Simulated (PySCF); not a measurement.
# CH2N2 (cyanamide): SVWN5/def2-TZVP

What is the energy change on altering one bond length of CH2N2 (cyanamide) at SVWN5/def2-TZVP? 

The results are computed with PySCF 2.14.0.

1 further run of the same task is left out (set aside as unsound or not needed).

**What was measured.**

From NIST CCCBDB, for the gas: dipole moment 4.32 D.

The results are compared with them further down.

## (1) The molecule

The species is CH2N2 (5 atoms), meant as a singlet with charge 0. SMILES: `N#CN`. The shape is that of a PBE0-D4/def2-TZVP optimisation.

Bond lengths: N1–C2 1.154 Å, C2–N3 1.335 Å, N3–H4 1.009 Å, N3–H5 1.009 Å. Angles: N1–C2–N3 177.4°, C2–N3–H4 115.2°, C2–N3–H5 115.2°, H4–N3–H5 113.6°.

## (2) The energy at SVWN5/def2-TZVP

Contents of job.py:

```python
from pyscf import gto, dft

molecule = gto.M(
    atom='''
N      0.846238    -2.400935     2.542645
C      0.409579    -0.989801     0.937966
N     -0.015042     0.593072    -0.980144
H     -1.700754     0.387602    -1.845582
H      0.459997     2.410062    -0.654922
''',
    basis='def2-tzvp',
    verbose=4,
    unit='bohr',
    max_memory=1860,
)

ks = dft.RKS(molecule)
ks.xc = 'svwn'
ks.conv_tol = 1e-10
ks.grids.level = 5
ks.kernel()
if not ks.converged:
    ks = ks.newton().run(ks.mo_coeff, ks.mo_occ)

e_final = ks.e_tot
print(f'total energy: {e_final:.8f} hartree')
```

Run with:

```sh
$ OMP_NUM_THREADS=1 python job.py
```

What it wrote:

```text
PySCF version 2.14.0

[INPUT] num. atoms = 5
[INPUT] num. electrons = 22
[INPUT] charge = 0
[INPUT] spin (= nelec alpha-beta = 2S) = 0
[INPUT] symmetry False subgroup None
[INPUT] Mole.unit = bohr
[INPUT] Symbol           X                Y                Z      unit          X                Y                Z       unit  Magmom
[INPUT]  1 N      0.447809864615  -1.270520086900   1.345509789460 AA    0.846238000000  -2.400935000000   2.542645000000 Bohr   0.0
[INPUT]  2 C      0.216739872871  -0.523780132546   0.496350231818 AA    0.409579000000  -0.989801000000   0.937966000000 Bohr   0.0
[INPUT]  3 N     -0.007959883607   0.313840186835  -0.518669868220 AA   -0.015042000000   0.593072000000  -0.980144000000 Bohr   0.0
[INPUT]  4 H     -0.900000258181   0.205110145307  -0.976639935284 AA   -1.700754000000   0.387602000000  -1.845582000000 Bohr   0.0
[INPUT]  5 H      0.243419929492   1.275349887304  -0.346569797330 AA    0.459997000000   2.410062000000  -0.654922000000 Bohr   0.0

nuclear repulsion = 59.596523560165
number of shells = 41
number of NR pGTOs = 154
number of NR cGTOs = 105
basis = def2-tzvp
ecp = {}

******** <class 'pyscf.dft.rks.RKS'> ********
method = RKS
initial guess = minao
damping factor = 0
level_shift factor = 0
DIIS = <class 'pyscf.scf.diis.CDIIS'>
diis_start_cycle = 1
diis_space = 8
diis_damp = 0
SCF conv_tol = 1e-10
SCF conv_tol_grad = None
SCF max_cycles = 50
direct_scf = True
direct_scf_tol = 1e-13
XC library pyscf.dft.libxc version 7.0.0
    S. Lehtola, C. Steigemann, M. J.T. Oliveira, and M. A.L. Marques.,  SoftwareX 7, 1–5 (2018)
XC functionals = svwn
    P. A. M. Dirac.,  Math. Proc. Cambridge Philos. Soc. 26, 376 (1930)
    F. Bloch.,  Z. Phys. 57, 545 (1929)
    S. H. Vosko, L. Wilk, and M. Nusair.,  Can. J. Phys. 58, 1200 (1980)
radial grids:
    Treutler-Ahlrichs [JCP 102, 346 (1995); DOI:10.1063/1.469408] (M4) radial grids

becke partition: Becke, JCP 88, 2547 (1988); DOI:10.1063/1.454033
pruning grids: <function nwchem_prune>
grids dens level: 5
symmetrized grids: False
atomic radii adjust function: <function treutler_atomic_radii_adjust>
small_rho_cutoff = 0
Set gradient conv threshold to 1e-05
Initial guess from minao.
tot grids = 174288
init E= -147.917168836694
  HOMO = -0.304218446246118  LUMO = -0.0501437834236701  gap/eV = 6.91372
cycle= 1 E= -147.534113707895  delta_E= 0.383  |g|= 0.546  |ddm|= 1.89
  HOMO = -0.15968510152557  LUMO = -0.0359085597856605  gap/eV = 3.36813
cycle= 2 E= -147.099800403562  delta_E= 0.434  |g|= 1.43  |ddm|= 1.98
  HOMO = -0.227140531225515  LUMO = -0.0182454092010706  gap/eV = 5.68433
cycle= 3 E= -147.585961013019  delta_E= -0.486  |g|= 0.299  |ddm|= 1.55
  HOMO = -0.254141522253228  LUMO = -0.0294007297475718  gap/eV = 6.11551
cycle= 4 E= -147.604219077939  delta_E= -0.0183  |g|= 0.0641  |ddm|= 0.188
  HOMO = -0.25201701755875  LUMO = -0.0266912959919728  gap/eV = 6.13143
cycle= 5 E= -147.604770114981  delta_E= -0.000551  |g|= 0.0317  |ddm|= 0.0489
  HOMO = -0.250295904325021  LUMO = -0.0268780895046248  gap/eV = 6.07951
cycle= 6 E= -147.604997589662  delta_E= -0.000227  |g|= 0.00373  |ddm|= 0.026
  HOMO = -0.250330778743333  LUMO = -0.026990045666226  gap/eV = 6.07741
cycle= 7 E= -147.605000527506  delta_E= -2.94e-06  |g|= 0.00089  |ddm|= 0.00287
  HOMO = -0.250307923707581  LUMO = -0.0269977067204822  gap/eV = 6.07658
cycle= 8 E= -147.60500071519  delta_E= -1.88e-07  |g|= 6.72e-05  |ddm|= 0.000842
  HOMO = -0.250306296151422  LUMO = -0.0269958236970059  gap/eV = 6.07659
cycle= 9 E= -147.605000716183  delta_E= -9.92e-10  |g|= 1.96e-05  |ddm|= 8.02e-05
  HOMO = -0.250305232968969  LUMO = -0.0269948891108692  gap/eV = 6.07658
cycle= 10 E= -147.605000716258  delta_E= -7.57e-11  |g|= 7.31e-06  |ddm|= 1.59e-05
  HOMO = -0.250305176722286  LUMO = -0.0269957463309716  gap/eV = 6.07656
Extra cycle  E= -147.605000716159  delta_E= 9.89e-11  |g|= 2.26e-05  |ddm|= 1.92e-05
converged SCF energy = -147.605000716159
total energy: -147.60500072 hartree
```

Run time: 14 s. Hardware: 1 thread of Arm Neoverse N1, shared host; peak memory 0.37 GiB.

## (3) The distorted shape, same level

Contents of job.py:

```python
from pyscf import gto, dft

mol = gto.M(
    atom='''
N    0.515226  -1.521827   1.650041
C    0.284156  -0.775087   0.800881
N   -0.007960   0.313840  -0.518670
H   -0.900000   0.205110  -0.976640
H    0.243420   1.275350  -0.346570
''',
    verbose=4,
    spin=0,
    max_memory=1860,
    basis='def2-tzvp',
)

calc0 = dft.RKS(mol)
calc0.xc = 'svwn'
calc0.conv_tol = 1e-10
calc0.grids.level = 5
calc0.kernel()
if not calc0.converged:
    calc0 = calc0.newton().run(calc0.mo_coeff, calc0.mo_occ)

etot = calc0.e_tot
print('E = %.10f Eh' % etot)
```

Run with:

```sh
$ OMP_NUM_THREADS=1 python job.py
```

What it wrote:

```text
PySCF version 2.14.0

[INPUT] num. atoms = 5
[INPUT] num. electrons = 22
[INPUT] charge = 0
[INPUT] spin (= nelec alpha-beta = 2S) = 0
[INPUT] symmetry False subgroup None
[INPUT] Mole.unit = angstrom
[INPUT] Symbol           X                Y                Z      unit          X                Y                Z       unit  Magmom
[INPUT]  1 N      0.515226000000  -1.521827000000   1.650041000000 AA    0.973636032255  -2.875836238968   3.118125584303 Bohr   0.0
[INPUT]  2 C      0.284156000000  -0.775087000000   0.800881000000 AA    0.536977016652  -1.464702152711   1.513445748368 Bohr   0.0
[INPUT]  3 N     -0.007960000000   0.313840000000  -0.518670000000 AA   -0.015042219952   0.593071646933  -0.980144249028 Bohr   0.0
[INPUT]  4 H     -0.900000000000   0.205110000000  -0.976640000000 AA   -1.700753512109   0.387601725410  -1.845582122295 Bohr   0.0
[INPUT]  5 H      0.243420000000   1.275350000000  -0.346570000000 AA    0.459997133242   2.410062212964  -0.654922382991 Bohr   0.0

nuclear repulsion = 53.5473705444294
number of shells = 41
number of NR pGTOs = 154
number of NR cGTOs = 105
basis = def2-tzvp
ecp = {}

******** <class 'pyscf.dft.rks.RKS'> ********
method = RKS
initial guess = minao
damping factor = 0
level_shift factor = 0
DIIS = <class 'pyscf.scf.diis.CDIIS'>
diis_start_cycle = 1
diis_space = 8
diis_damp = 0
SCF conv_tol = 1e-10
SCF conv_tol_grad = None
SCF max_cycles = 50
direct_scf = True
direct_scf_tol = 1e-13
XC library pyscf.dft.libxc version 7.0.0
    S. Lehtola, C. Steigemann, M. J.T. Oliveira, and M. A.L. Marques.,  SoftwareX 7, 1–5 (2018)
XC functionals = svwn
    P. A. M. Dirac.,  Math. Proc. Cambridge Philos. Soc. 26, 376 (1930)
    F. Bloch.,  Z. Phys. 57, 545 (1929)
    S. H. Vosko, L. Wilk, and M. Nusair.,  Can. J. Phys. 58, 1200 (1980)
radial grids:
    Treutler-Ahlrichs [JCP 102, 346 (1995); DOI:10.1063/1.469408] (M4) radial grids

becke partition: Becke, JCP 88, 2547 (1988); DOI:10.1063/1.454033
pruning grids: <function nwchem_prune>
grids dens level: 5
symmetrized grids: False
atomic radii adjust function: <function treutler_atomic_radii_adjust>
small_rho_cutoff = 0
Set gradient conv threshold to 1e-05
[... 1 set-up line as earlier in the session ...]
tot grids = 174288
init E= -147.595107519582
  HOMO = -0.291540045967242  LUMO = -0.102614717639607  gap/eV = 5.14092
cycle= 1 E= -147.465784267036  delta_E= 0.129  |g|= 0.534  |ddm|= 1.77
  HOMO = -0.215041963037064  LUMO = -0.114245462440699  gap/eV = 2.74281
cycle= 2 E= -146.809651692008  delta_E= 0.656  |g|= 1.74  |ddm|=  1.4
  HOMO = -0.230083178655647  LUMO = -0.0833040067335062  gap/eV = 3.99406
cycle= 3 E= -147.514350618195  delta_E= -0.705  |g|= 0.263  |ddm|= 1.15
  HOMO = -0.272445065828457  LUMO = -0.111963664598157  gap/eV = 4.36692
cycle= 4 E= -147.526089095219  delta_E= -0.0117  |g|= 0.129  |ddm|= 0.199
  HOMO = -0.263549672567816  LUMO = -0.109434552739383  gap/eV = 4.19369
cycle= 5 E= -147.529058191344  delta_E= -0.00297  |g|= 0.0512  |ddm|= 0.0954
  HOMO = -0.263298061150543  LUMO = -0.106389950779409  gap/eV = 4.26969
cycle= 6 E= -147.529748688733  delta_E= -0.00069  |g|= 0.0059  |ddm|= 0.041
  HOMO = -0.263149335090688  LUMO = -0.1067777052344  gap/eV = 4.25509
cycle= 7 E= -147.529758010815  delta_E= -9.32e-06  |g|= 0.000899  |ddm|= 0.0051
  HOMO = -0.263051303982891  LUMO = -0.106645477714295  gap/eV = 4.25602
cycle= 8 E= -147.52975820574  delta_E= -1.95e-07  |g|= 8.13e-05  |ddm|= 0.000759
  HOMO = -0.263054538623074  LUMO = -0.106649019900225  gap/eV = 4.25601
cycle= 9 E= -147.529758207276  delta_E= -1.54e-09  |g|= 2.57e-05  |ddm|= 7.49e-05
  HOMO = -0.263055970846693  LUMO = -0.106649249162366  gap/eV = 4.25604
cycle= 10 E= -147.529758207457  delta_E= -1.81e-10  |g|= 4.06e-06  |ddm|= 2.08e-05
  HOMO = -0.263056224794354  LUMO = -0.106649502827004  gap/eV = 4.25604
cycle= 11 E= -147.52975820746  delta_E= -3.3e-12  |g|= 1.03e-06  |ddm|= 3.42e-06
  HOMO = -0.26305585653494  LUMO = -0.106649312409424  gap/eV = 4.25604
Extra cycle  E= -147.52975820746  delta_E= 4.55e-13  |g|= 2.29e-06  |ddm|= 1.87e-06
converged SCF energy = -147.52975820746
E = -147.5297582075 Eh
```

Wall time 14 s (1 thread of Arm Neoverse N1, shared host); peak memory 0.37 GiB.

## (4) Summary of results

Level: SVWN5/def2-TZVP.

| quantity | value |
| --- | --- |
| first shape: total energy | -147.60500 Eh |
| first shape: dipole moment | 4.72 D |
| first shape: HOMO energy | -6.81 eV |
| first shape: LUMO energy | -0.73 eV |
| first shape: HOMO–LUMO gap | 6.08 eV |
| distorted shape: total energy | -147.52976 Eh |
| distorted shape: dipole moment | 4.04 D |
| distorted shape: HOMO energy | -7.16 eV |
| distorted shape: LUMO energy | -2.90 eV |
| distorted shape: HOMO–LUMO gap | 4.26 eV |
| energy change with the C2–N3 bond stretched from 1.335 to 1.736 Å | 2.047 eV |

With the C2–N3 bond stretched from 1.335 to 1.736 Å the energy rises by 2.05 eV (47 kcal/mol). The first shape isn't relaxed at this level, so the change isn't measured from a minimum. The measured dipole moment is 4.32 D (NIST CCCBDB); the computed value is 0.40 D (9 %) too high.
